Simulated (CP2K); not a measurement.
# PN (phosphorus nitride): revPBE-D3(BJ)/TZV2P-MOLOPT-PBE-GTH (core potential), part 2 of 2

CP2K 2026.2. The steps go on from the part before.

### Step 3. The triplet at the same level

The input, calc.inp:

```
&GLOBAL
  PROJECT calc
  RUN_TYPE ENERGY
  PRINT_LEVEL MEDIUM
&END GLOBAL
&FORCE_EVAL
  METHOD QS
  &DFT
    BASIS_SET_FILE_NAME BASIS_MOLOPT_UZH
    POTENTIAL_FILE_NAME POTENTIAL_UZH
    MULTIPLICITY 3
    UKS T
    &QS
      METHOD GPW
      EPS_DEFAULT 1.0E-10
    &END QS
    &MGRID
      CUTOFF 400
      REL_CUTOFF 50
      NGRIDS 4
    &END MGRID
    &POISSON
      PERIODIC NONE
      POISSON_SOLVER MULTIPOLE
    &END POISSON
    # SCF settings
    &SCF
      SCF_GUESS ATOMIC
      EPS_SCF 1.0E-06
      MAX_SCF 40
      &OT
        MINIMIZER DIIS
        PRECONDITIONER FULL_ALL
      &END OT
      &OUTER_SCF
        EPS_SCF 1.0E-06
        MAX_SCF 5
      &END OUTER_SCF
    &END SCF
    &XC
      &XC_FUNCTIONAL
        &PBE
          PARAMETRIZATION REVPBE
        &END PBE
      &END XC_FUNCTIONAL
      &VDW_POTENTIAL
        POTENTIAL_TYPE PAIR_POTENTIAL
        &PAIR_POTENTIAL
          TYPE DFTD3(BJ)
          PARAMETER_FILE_NAME dftd3.dat
          REFERENCE_FUNCTIONAL revPBE
          R_CUTOFF 15
        &END PAIR_POTENTIAL
      &END VDW_POTENTIAL
    &END XC
    # extra output
    &PRINT
      &MOMENTS
        PERIODIC F
        REFERENCE COM
        MAX_MOMENT 1
      &END MOMENTS
      &MO_CUBES
        NLUMO 3
        NHOMO -1
        WRITE_CUBE F
      &END MO_CUBES
      &HIRSHFELD OFF
      &END HIRSHFELD
    &END PRINT
  &END DFT
  # structure
  &SUBSYS
    # vacuum box
    &CELL
      ABC 7 7 8.5
      PERIODIC NONE
    &END CELL
    &COORD
      N      0.000000     0.000000     0.000000
      P      0.000000     0.000000     1.490866
    &END COORD
    &TOPOLOGY
      &CENTER_COORDINATES
      &END CENTER_COORDINATES
    &END TOPOLOGY
    &KIND N
      BASIS_SET TZV2P-MOLOPT-PBE-GTH-q5
      POTENTIAL GTH-PBE-q5
    &END KIND
    &KIND P
      BASIS_SET TZV2P-MOLOPT-PBE-GTH-q5
      POTENTIAL GTH-PBE-q5
    &END KIND
  &END SUBSYS
&END FORCE_EVAL
```

Started as:

```
$ OMP_NUM_THREADS=1 cp2k.psmp -i calc.inp -o calc.out
```

Log:

```text
CP2K| version string:                                       CP2K version 2026.2
 CP2K| Input file name                                                  calc.inp

 GLOBAL| Basis set file name                                    BASIS_MOLOPT_UZH
 GLOBAL| Potential file name                                       POTENTIAL_UZH
 GLOBAL| Coordinate file name                                      __STD_INPUT__
 GLOBAL| Method name                                                        CP2K
 GLOBAL| Project name                                                       calc
 GLOBAL| Run type                                                         ENERGY
 GLOBAL| FFT library                                                       FFTW3
 GLOBAL| Diagonalization library                                       ScaLAPACK
 GLOBAL| Global print level                                               MEDIUM
 GLOBAL| Total number of message passing processes                             1
 GLOBAL| Number of threads for this process                                    1
 GLOBAL| CPU model name                                                  UNKNOWN

 CELL| Volume [angstrom^3]:                                           416.500000
 CELL| Vector a [angstrom]:       7.000     0.000     0.000   |a| =     7.000000
 CELL| Vector b [angstrom]:       0.000     7.000     0.000   |b| =     7.000000
 CELL| Vector c [angstrom]:       0.000     0.000     8.500   |c| =     8.500000
 CELL| Angle (b,c), alpha [degree]:                                    90.000000
 CELL| Angle (a,c), beta  [degree]:                                    90.000000
 CELL| Angle (a,b), gamma [degree]:                                    90.000000
 CELL| Numerically orthorhombic:                                             YES
 CELL| Periodicity                                                          NONE

 GENERATE|  Preliminary Number of Bonds generated:                             0
 GENERATE|  Achieved consistency in connectivity generation.

 PW_GRID| Information for grid number                                          1
 PW_GRID| Cutoff [a.u.]                                                     44.1
 PW_GRID| spherical cutoff:                                                   NO
 PW_GRID|   Bounds   1              0      49                Points:          50
 PW_GRID|   Bounds   2              0      49                Points:          50
 PW_GRID|   Bounds   3              0      49                Points:          50
 PW_GRID| Volume element (a.u.^3)  0.2249E-01     Volume (a.u.^3)      2810.6814
 PW_GRID| Grid span                                                    HALFSPACE

 DFT| Spin unrestricted (spin-polarized) Kohn-Sham calculation               UKS
 DFT| Multiplicity                                                             3
 DFT| Number of spin states                                                    2
 DFT| Charge                                                                   0
 DFT| Self-interaction correction (SIC)                                       NO
 DFT| Cutoffs: density                                              1.000000E-10
 DFT|          gradient                                             1.000000E-10
 DFT|          tau                                                  1.000000E-10
 DFT|          cutoff_smoothing_range                               0.000000E+00
 DFT| XC density smoothing                                                  NONE
 DFT| XC derivatives                                                          PW

 FUNCTIONAL| PBE:

 vdW POTENTIAL|                                                   Pair Potential
 vdW POTENTIAL|          DFT-D3 (Version 3.1)
 vdW POTENTIAL|          Potential Form: S. Grimme et al, JCP 132: 154104 (2010)
 vdW POTENTIAL|          BJ Damping: S. Grimme et al, JCC 32: 1456 (2011)
 vdW POTENTIAL|          Cutoff Radius [Bohr]:                             28.35
 vdW POTENTIAL|          s6 Scaling Factor:                               1.0000
 vdW POTENTIAL|          a1 Damping Factor:                               0.5238
 vdW POTENTIAL|          s8 Scaling Factor:                               2.3550
 vdW POTENTIAL|          a2 Damping Factor:                               3.5016
 vdW POTENTIAL|          Cutoff for CN calculation:                   0.1000E-05

 QS| Method:                                                                 GPW
 QS| Density plane wave grid type                        NON-SPHERICAL FULLSPACE
 QS| Number of grid levels:                                                    4
 QS| Density cutoff [a.u.]:                                                200.0
 QS| Multi grid cutoff [a.u.]: 1) grid level                               200.0
 QS|                           2) grid level                                66.7
 QS|                           3) grid level                                22.2
 QS|                           4) grid level                                 7.4
 QS| Grid level progression factor:                                          3.0
 QS| Relative density cutoff [a.u.]:                                        25.0
 QS| Interaction thresholds: eps_pgf_orb:                                1.0E-05
 QS|                         eps_filter_matrix:                          0.0E+00
 QS|                         eps_core_charge:                            1.0E-12
 QS|                         eps_rho_gspace:                             1.0E-10
 QS|                         eps_rho_rspace:                             1.0E-10
 QS|                         eps_gvg_rspace:                             1.0E-05
 QS|                         eps_ppl:                                    1.0E-02
[... 144 lines left out ...]
                  Iteration          Convergence                     Energy [au]
[... 11 lines left out ...]
                                     Kinetic Energy ::            6.745978583144
[... 3 lines left out ...]
                                          XC Energy ::           -2.163003654562
[... 2 lines left out ...]
                       Local Pseudopotential Energy ::          -23.273152293083
[... 30 lines left out ...]
 Energy components [Hartree]           Total Energy ::           -6.295587437943
[... 2 lines left out ...]
                                   Potential Energy ::           -8.667700122839
[... 3 lines left out ...]
                                     Coulomb Energy ::            5.222665796569
[... 2 lines left out ...]
                    Nonlocal Pseudopotential Energy ::            1.375045969840
[... 52 lines left out ...]
  Decoupling Energy:                                               0.0034812628
[... 5 lines left out ...]
  Decoupling Energy:                                               0.0003464887
[... 5 lines left out ...]
  Decoupling Energy:                                               0.0003089041
[... 5 lines left out ...]
  Decoupling Energy:                                               0.0002573686
[... 5 lines left out ...]
  Decoupling Energy:                                               0.0002369606
[... 5 lines left out ...]
  Decoupling Energy:                                               0.0002397936
[... 5 lines left out ...]
  Decoupling Energy:                                               0.0002444854
[... 5 lines left out ...]
  Decoupling Energy:                                               0.0002467382
[... 5 lines left out ...]
  Decoupling Energy:                                               0.0002475106
[... 5 lines left out ...]
  Decoupling Energy:                                               0.0002480643
[... 5 lines left out ...]
  Decoupling Energy:                                               0.0002485185
[... 5 lines left out ...]
  Decoupling Energy:                                               0.0002575635
[... 5 lines left out ...]
  Decoupling Energy:                                               0.0002429563
[... 15 lines left out ...]
  Core Hamiltonian energy:                                     10.75973564623362
[... 2 lines left out ...]
  Dispersion energy:                                           -0.00214631288965
[... 16 lines left out ...]
  Step     Update method      Time    Convergence         Total energy    Change
[... 5 lines left out ...]
  Decoupling Energy:                                               0.0002520779
[... 5 lines left out ...]
  Decoupling Energy:                                               0.0002585699
[... 5 lines left out ...]
  Decoupling Energy:                                               0.0002866556
[... 5 lines left out ...]
  Decoupling Energy:                                               0.0002748070
[... 5 lines left out ...]
  Decoupling Energy:                                               0.0002786768
[... 5 lines left out ...]
  Decoupling Energy:                                               0.0002921800
[... 5 lines left out ...]
  Decoupling Energy:                                               0.0002978174
[... 5 lines left out ...]
  Decoupling Energy:                                               0.0002971436
[... 5 lines left out ...]
  Decoupling Energy:                                               0.0002988088
[... 5 lines left out ...]
  Decoupling Energy:                                               0.0002988911
[... 1 line left out ...]
  Decoupling Energy:                                               0.0002991084
    31 OT DIIS     0.15E+00    0.9     0.00001030       -16.3646446400  1.32E-08
  Decoupling Energy:                                               0.0002989085
    32 OT DIIS     0.15E+00    0.9     0.00001910       -16.3646447627 -1.23E-07
  Decoupling Energy:                                               0.0002990541
    33 OT DIIS     0.15E+00    0.9     0.00000261       -16.3646447939 -3.12E-08
  Decoupling Energy:                                               0.0002990782
    34 OT DIIS     0.15E+00    0.9     0.00000183       -16.3646447965 -2.61E-09
  Decoupling Energy:                                               0.0002990665
    35 OT DIIS     0.15E+00    0.9     0.00000079       -16.3646447970 -4.72E-10

  *** SCF run converged in    35 steps ***

  Electronic density on regular grids:        -10.0000000000       -0.0000000000
  Core density on regular grids:                9.9999999991       -0.0000000009
  Total charge density on r-space grids:       -0.0000000009
  Total charge density g-space grids:          -0.0000000009

  Overlap energy of the core charge distribution:               0.00000040610297
  Self energy of the core charge distribution:                -41.24354044812441
  Core Hamiltonian energy:                                     10.84711981361226
  Hartree energy:                                              18.17204236028178
  Exchange-correlation energy:                                 -4.13812061594080
  Dispersion energy:                                           -0.00214631288965

  Total energy:                                               -16.36464479695785

  outer SCF iter =    2 RMS gradient =   0.79E-06 energy =        -16.3646447970
  outer SCF loop converged in   2 iterations or   75 steps

  Integrated spin density:                                          2.0000000000
  Integrated absolute spin density:                                 2.1310255319
  Ideal and single determinant S**2 :                    2.000000       2.011206

 !-----------------------------------------------------------------------------!
                     Mulliken Population Analysis

 #  Atom  Element  Kind  Atomic population (alpha,beta) Net charge  Spin moment
       1     N        1         3.074704     2.134684    -0.209388     0.940020
       2     P        2         2.925296     1.865316     0.209388     1.059980
 # Total charge and spin        6.000000     4.000000    -0.000000     2.000000

 !-----------------------------------------------------------------------------!

 ELECTRIC/MAGNETIC MOMENTS
  Reference Point [Bohr]              6.61404147      6.61404147      8.56269773
  Charges
    Electronic=    -10.00000000    Core=    10.00000000    Total=    -0.00000000
  Dipoles are based on the traditional operator.
  Dipole moment [Debye]
    X=  0.4419530E-04 Y=  0.3807527E-04 Z=  0.1478270E+01  Total=      1.4782696

  Eigenvalues of the occupied subspace spin            1
 ---------------------------------------------
      -0.82806413     -0.46325642     -0.36815511     -0.32570123
      -0.29792483     -0.16377178
 Fermi Energy [eV] :   -4.456457

  Eigenvalues of the occupied subspace spin            2
 ---------------------------------------------
      -0.77806425     -0.42270161     -0.30938145     -0.27874561
 Fermi Energy [eV] :   -7.585054

  Using OT eigensolver for additional unoccupied orbitals spin            1
  Lowest Eigenvalues of the unoccupied subspace spin            1
 -----------------------------------------------------
 WARNING : did not converge in ot_eigensolver
 number of iterations          299  exceeded maximum
 current gradient / target gradient   7.2542987001869975E-004  /    1.0000000000000001E-005
      -0.12692103      0.00684530      0.11859180

  Using OT eigensolver for additional unoccupied orbitals spin            2
  Lowest Eigenvalues of the unoccupied subspace spin            2
 -----------------------------------------------------
 WARNING : did not converge in ot_eigensolver
 number of iterations          299  exceeded maximum
 current gradient / target gradient   4.0530012456197694E-005  /    1.0000000000000001E-005
      -0.25334320     -0.11345413     -0.06054043

 HOMO - LUMO gap [eV] :    1.002760
 HOMO - LUMO gap [eV] :    0.691235

 ENERGY| Total FORCE_EVAL ( QS ) energy [hartree]            -16.364644796957855

 MEMORY| Estimated peak process memory [MiB]                                 545

 -------------------------------------------------------------------------------
 ----                             MULTIGRID INFO                            ----
 -------------------------------------------------------------------------------
 count for grid        1:          10789          cutoff [a.u.]          200.00
 count for grid        2:           8515          cutoff [a.u.]           66.67
 count for grid        3:           5918          cutoff [a.u.]           22.22
 count for grid        4:           1407          cutoff [a.u.]            7.41
 total gridlevel count  :          26629

 -------------------------------------------------------------------------------
 -                                                                             -
 -                                T I M I N G                                  -
 -                                                                             -
 -------------------------------------------------------------------------------
 SUBROUTINE                       CALLS  ASD         SELF TIME        TOTAL TIME
                                MAXIMUM       AVERAGE  MAXIMUM  AVERAGE  MAXIMUM
 CP2K                                 1  1.0    0.071    0.071   72.208   72.208
 qs_energies                          1  2.0    0.000    0.000   71.875   71.875
 scf_env_do_scf                       1  3.0    0.000    0.000   69.261   69.261
 scf_env_do_scf_inner_loop           75  4.0    0.006    0.006   67.619   67.619
 qs_ks_update_qs_env                 77  5.0    0.001    0.001   58.415   58.415
 rebuild_ks_matrix                   75  6.0    0.000    0.000   58.410   58.410
 qs_ks_build_kohn_sham_matrix        75  7.0    0.008    0.008   58.410   58.410
 qs_vxc_create                       75  8.0    0.001    0.001   48.722   48.722
 xc_vxc_pw_create                    75  9.0    0.609    0.609   48.721   48.721
 fft_wrap_pw1pw2                   2486 10.4    0.036    0.036   39.715   39.715
 fft_wrap_pw1pw2_200               1580 11.9    0.205    0.205   38.395   38.395
 xc_rho_set_and_dset_create          75 10.0    0.643    0.643   30.442   30.442
 fft3d_s                           2487 12.4   26.815   26.815   26.829   26.829
 xc_pw_derive                       900 11.0    0.007    0.007   23.988   23.988
 xc_functional_eval                  75 11.0    0.001    0.001   19.460   19.460
 -------------------------------------------------------------------------------

 -------------------------------------------------------------------------------
```

It took 73 s on 1 thread of Arm Neoverse V1, shared host; peak memory 0.53 GiB.

### Step 4. Summary of results

The summary covers parts 1 to 2.

Level: revPBE-D3(BJ)/TZV2P-MOLOPT-PBE-GTH (core potential).

| quantity | value |
| --- | --- |
| singlet: total energy | -16.50060 Eh |
| singlet: dipole moment | 2.67 D |
| singlet: HOMO energy | -7.61 eV |
| singlet: LUMO energy | -3.23 eV |
| singlet: HOMO–LUMO gap | 4.38 eV |
| singlet: dispersion energy | -5.64 kJ/mol |
| triplet: total energy | -16.36464 Eh |
| triplet: dipole moment | 1.48 D |
| triplet: HOMO energy (highest over α and β) | -4.46 eV |
| triplet: dispersion energy | -5.64 kJ/mol |
| triplet: ⟨S²⟩ | 2.011 |
| vertical energy of the triplet above the singlet | 3.700 eV |

In words: At this shape the triplet lies 3.70 eV (357 kJ/mol) above the singlet. At revPBE-D3(BJ)/TZV2P-MOLOPT-PBE-GTH: Experiment gives 2.75 D for the dipole moment (NIST CCCBDB), so the computed value is 0.08 D (3 %) too low.
